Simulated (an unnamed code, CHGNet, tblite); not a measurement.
Ladder of methods for the lattice constant a of 1T (CdI2-type) ZrSe₂

Reference value: 3.77 Å (measured, temperature not stated, no zero-point or thermal correction; as tabulated in Björkman (2014), arXiv:1406.2436).

| level (code) | value (Å) | difference (%) |
|---|---|---|
| IPEA1-xTB (tblite) | 3.805 | +0.93 |
| CHGNet 0.3.0 | 3.825 | +1.46 |
| LDA (unnamed code) | 3.694 | -2.02 |
| PBE (unnamed code) | 3.798 | +0.74 |
| PBE-D3(BJ) (unnamed code) | 3.736 | -0.90 |
| HSE06 (unnamed code) | 3.792 | +0.58 |
| HSE06-D3(BJ) (unnamed code) | 3.721 | -1.30 |

Leaving aside IPEA1-xTB (doubt noted below), CHGNet 0.3.0 (doubt noted below): The reference's temperature isn't stated, so close values are not ranked against it. Off by more than 1.25 %, or 1.75 % on the side where a correction would as a rule narrow the miss (bounds picked here): LDA (-2.02 %).

The reference isn't brought to a static lattice, while the calculations are for one, so the differences are not the levels' errors alone.  IPEA1-xTB: this parameter set was refitted to ionisation energies, not structures. IPEA1-xTB: the run uses a supercell at the zone centre in place of a k mesh. CHGNet 0.3.0: the potential is trained on PBE and PBE+U data, and its cell is too long across the layers (c = 6.91 Å), much like PBE's (6.88 Å). LDA: LDA has no dispersion term either, though it tends to give short spacings of layers, chains or molecules. PBE, HSE06: for this layered solid the relaxed cell lies over 5 % above the published volume, where the minimum can be shallow. PBE, HSE06: the cell comes from a level without a dispersion term, which matters for the spacing of layers, chains or molecules. Cutoffs and k meshes differ between the levels. The unnamed code's density-functional and Hartree–Fock values are scalar-relativistic unless marked +SOC, with PAW data made under PBE.

Machine-learned potentials (CHGNet 0.3.0) are trained on DFT data: a solid inside that data is no test of them.

Differences are worked out from the printed values.

The unnamed code is a first-principles code.
